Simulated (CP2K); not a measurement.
# C3H6 (propene): IPEA1-xTB

Aim: the energy difference between two shapes of C3H6 (propene) at IPEA1-xTB, from 2 runs. 

The results are computed with CP2K 2026.2.

**Measured values to compare with.**

NIST CCCBDB quotes, for the gas: dipole moment 0.36 D.

The runs below try to reproduce these values; the comparison stands at the end.

## (1) The molecule

C3H6 has 9 atoms, charge 0, and is taken as a singlet. As SMILES, `C=CC`. The shape is that of a PBE0-D4/def2-TZVP optimisation.

Bond lengths: C1–C2 1.325 Å, C2–C3 1.490 Å, C1–H4 1.086 Å, C1–H5 1.084 Å, C2–H6 1.088 Å, C3–H7 1.095 Å, C3–H8 1.095 Å, C3–H9 1.092 Å. Some angles: C1–C2–C3 125.1°, C1–C2–H6 118.7°, C3–C2–H6 116.2°, C2–C1–H4 121.4°, C2–C1–H5 121.6°, C2–C3–H7 111.0°, C2–C3–H8 111.0°, C2–C3–H9 111.5°, H4–C1–H5 117.0°, H7–C3–H8 106.6°.

## (2) Energy and gradient at IPEA1-xTB

The input, calc.inp:

```
&GLOBAL
  PROJECT calc
  RUN_TYPE ENERGY_FORCE
  PRINT_LEVEL MEDIUM
&END GLOBAL
&FORCE_EVAL
  METHOD QUICKSTEP
  &DFT
    &QS
      METHOD XTB
      EPS_DEFAULT 1.0E-10
      &XTB
        GFN_TYPE TBLITE
        &TBLITE
          METHOD IPEA1
        &END TBLITE
        CHECK_ATOMIC_CHARGES F
      &END XTB
    &END QS
    &POISSON
      PERIODIC NONE
      POISSON_SOLVER ANALYTIC
    &END POISSON
    &SCF
      SCF_GUESS ATOMIC
      EPS_SCF 1.0E-06
      MAX_SCF 150
      ADDED_MOS 2
      &DIAGONALIZATION
        ALGORITHM STANDARD
      &END DIAGONALIZATION
      &MIXING
        METHOD DIRECT_P_MIXING
        ALPHA 0.4
      &END MIXING
    &END SCF
    &PRINT
      &MOMENTS
        PERIODIC F
        REFERENCE COM
        MAX_MOMENT 1
      &END MOMENTS
      &MO ON
        ENERGIES T
        OCCUPATION_NUMBERS T
        NDIGITS 6
        &EACH
          QS_SCF 0
        &END EACH
        ADD_LAST NUMERIC
      &END MO
      &HIRSHFELD OFF
      &END HIRSHFELD
    &END PRINT
  &END DFT
  &SUBSYS
    &CELL
      ABC 19.4 18.6 18.8
      PERIODIC NONE
    &END CELL
    &COORD
      C     -1.129400     0.554100    -0.580200
      C      0.157600     0.266300    -0.447400
      C      0.744900    -0.543600     0.656400
      H     -1.864800     0.202700     0.137400
      H     -1.495500     1.149800    -1.408200
      H      0.857000     0.641500    -1.192300
      H      1.261600    -1.425300     0.264300
      H      1.490400     0.033400     1.212800
      H     -0.021900    -0.879100     1.357300
    &END COORD
    &TOPOLOGY
      &CENTER_COORDINATES
      &END CENTER_COORDINATES
    &END TOPOLOGY
  &END SUBSYS
  &PRINT
    &FORCES ON
    &END FORCES
  &END PRINT
&END FORCE_EVAL
```

The run is started by

```
$ OMP_NUM_THREADS=1 cp2k.psmp -i calc.inp > calc.out 2>&1
```

What it wrote:

```text
CP2K| version string:                                       CP2K version 2026.2
 CP2K| Input file name                                                  calc.inp

 GLOBAL| Basis set file name                                           BASIS_SET
 GLOBAL| Potential file name                                           POTENTIAL
 GLOBAL| Coordinate file name                                      __STD_INPUT__
 GLOBAL| Method name                                                        CP2K
 GLOBAL| Project name                                                       calc
 GLOBAL| Run type                                                   ENERGY_FORCE
 GLOBAL| FFT library                                                       FFTW3
 GLOBAL| Diagonalization library                                       ScaLAPACK
 GLOBAL| Global print level                                               MEDIUM
 GLOBAL| Total number of message passing processes                             1
 GLOBAL| Number of threads for this process                                    1
 GLOBAL| CPU model name                                                  UNKNOWN

[... 48 lines left out ...]
 xTB| tblite SCC mixer min weight:                                     1.000E+00
[... 1 line left out ...]
 xTB| tblite SCC mixer weight factor:                                  1.000E-02
[... 117 lines left out ...]
  *** SCF run converged in    10 steps ***
[... 2 lines left out ...]
  Repulsive potential energy:                                   0.23421151188938
[... 1 line left out ...]
  Self-consistent dispersion energy:                            0.00000000000000
[... 2 lines left out ...]
  Electronic entropic energy:                                  -0.00000000000000
[... 2 lines left out ...]
  Total energy:                                               -10.57505654911779
[... 12 lines left out ...]
 TB_DIPOLE| Dipole type                                             non-periodic
[... 1 line left out ...]
 TB_DIPOLE| Moment [a.u.]           0.07392620      -0.02928552       0.02723163
[... 1 line left out ...]
 TB_DIPOLE| Derivative [a.u.]       0.00000000       0.00000000       0.00000000
[... 55 lines left out ...]
 -------------------------------------------------------------------------------
```

Run time: 0.4 s. Hardware: 1 thread of Arm Neoverse N1, shared host; peak memory 0.14 GiB.

## (3) The distorted shape at the same level

The input, gas.inp:

```
&GLOBAL
  PROJECT_NAME gas
  RUN_TYPE ENERGY_FORCE
  PRINT_LEVEL MEDIUM
&END GLOBAL

&FORCE_EVAL
  METHOD QUICKSTEP
  &DFT
    ! Quickstep
    &QS
      METHOD XTB
      EPS_DEFAULT 1.0E-10
      &XTB
        GFN_TYPE TBLITE
        &TBLITE
          METHOD IPEA1
        &END TBLITE
        CHECK_ATOMIC_CHARGES F
      &END XTB
    &END QS
    ! cluster boundary conditions
    &POISSON
      PERIODIC NONE
      POISSON_SOLVER ANALYTIC
    &END POISSON
    ! SCF settings
    &SCF
      SCF_GUESS ATOMIC
      EPS_SCF 1.0E-06
      MAX_SCF 150
      ADDED_MOS 2
      &DIAGONALIZATION
        ALGORITHM STANDARD
      &END DIAGONALIZATION
      &MIXING
        METHOD DIRECT_P_MIXING
        ALPHA 0.4
      &END MIXING
    &END SCF
    &PRINT
      &MOMENTS
        PERIODIC F
        REFERENCE COM
        MAX_MOMENT 1
      &END MOMENTS
      &MO ON
        ENERGIES T
        OCCUPATION_NUMBERS T
        NDIGITS 6
        &EACH
          QS_SCF 0
        &END EACH
        ADD_LAST NUMERIC
      &END MO
      &HIRSHFELD OFF
      &END HIRSHFELD
    &END PRINT
  &END DFT
  ! atoms, cell and kinds
  &SUBSYS
    ! box in angstrom
    &CELL
      ABC 19.3 18.6 18.7
      PERIODIC NONE
    &END CELL
    &COORD
      C     -1.080397     0.466104    -0.547574
      C      0.010274     0.206329    -0.465452
      C      0.635315    -0.432820     0.752938
      H     -1.859868     0.124015     0.119463
      H     -1.597165     1.109880    -1.259872
      H      0.736628     0.632169    -1.203913
      H      1.120358    -1.471662     0.233572
      H      1.417354    -0.086050     1.228177
      H     -0.090858    -0.716120     1.487184
    &END COORD
    &TOPOLOGY
      &CENTER_COORDINATES
      &END CENTER_COORDINATES
    &END TOPOLOGY
  &END SUBSYS
  &PRINT
    &FORCES ON
    &END FORCES
  &END PRINT
&END FORCE_EVAL
```

The run is started by

```
$ OMP_NUM_THREADS=1 cp2k.psmp gas.inp > gas.out
```

What it wrote:

```text
CP2K| version string:                                       CP2K version 2026.2
 CP2K| Input file name                                                   gas.inp

 GLOBAL| Basis set file name                                           BASIS_SET
 GLOBAL| Potential file name                                           POTENTIAL
 GLOBAL| Coordinate file name                                      __STD_INPUT__
 GLOBAL| Method name                                                        CP2K
 GLOBAL| Project name                                                        gas
 GLOBAL| Run type                                                   ENERGY_FORCE
 GLOBAL| FFT library                                                       FFTW3
 GLOBAL| Diagonalization library                                       ScaLAPACK
 GLOBAL| Global print level                                               MEDIUM
 GLOBAL| Total number of message passing processes                             1
 GLOBAL| Number of threads for this process                                    1
 GLOBAL| CPU model name                                                  UNKNOWN

[... 48 lines left out ...]
 xTB| tblite SCC mixer min weight:                                     1.000E+00
[... 1 line left out ...]
 xTB| tblite SCC mixer weight factor:                                  1.000E-02
[... 117 lines left out ...]
  *** SCF run converged in    10 steps ***
[... 2 lines left out ...]
  Repulsive potential energy:                                   0.39887546470033
[... 1 line left out ...]
  Self-consistent dispersion energy:                            0.00000000000000
[... 2 lines left out ...]
  Electronic entropic energy:                                  -0.00000000000000
[... 2 lines left out ...]
  Total energy:                                               -10.45002361932913
[... 12 lines left out ...]
 TB_DIPOLE| Dipole type                                             non-periodic
[... 1 line left out ...]
 TB_DIPOLE| Moment [a.u.]           0.03540545       0.03547647       0.03126395
[... 1 line left out ...]
 TB_DIPOLE| Derivative [a.u.]       0.00000000       0.00000000       0.00000000
[... 55 lines left out ...]
 -------------------------------------------------------------------------------
```

It took 0.4 s on 1 thread of Arm Neoverse N1, shared host; peak memory 0.14 GiB.

## (4) Outcome

At IPEA1-xTB:

| quantity | value |
| --- | --- |
| first shape: total energy | -10.57506 Eh |
| first shape: dipole moment (from atomic charges alone) | 0.21 D |
| first shape: HOMO energy | -11.51 eV |
| first shape: LUMO energy | -5.99 eV |
| first shape: HOMO–LUMO gap | 5.52 eV |
| first shape: largest force on an atom | 0.407 eV/Å |
| distorted shape: total energy | -10.45002 Eh |
| distorted shape: dipole moment (from atomic charges alone) | 0.15 D |
| distorted shape: HOMO energy | -11.94 eV |
| distorted shape: LUMO energy | -6.04 eV |
| distorted shape: HOMO–LUMO gap | 5.89 eV |
| distorted shape: largest force on an atom | 27.493 eV/Å |
| energy change with the atoms displaced | 3.402 eV |

What this shows: With the atoms displaced the energy rises by 3.40 eV (328 kJ/mol). The first shape isn't relaxed at this level, so the change isn't measured from a minimum. The largest force (first shape) is 0.41 eV/Å: the shape isn't a stationary point for this species at this level. The measured dipole moment is 0.36 D (NIST CCCBDB); the computed value is 0.15 D (41 %) too low. Mulliken charges (distorted shape) run from -0.07 on C3 to +0.04 on H8.
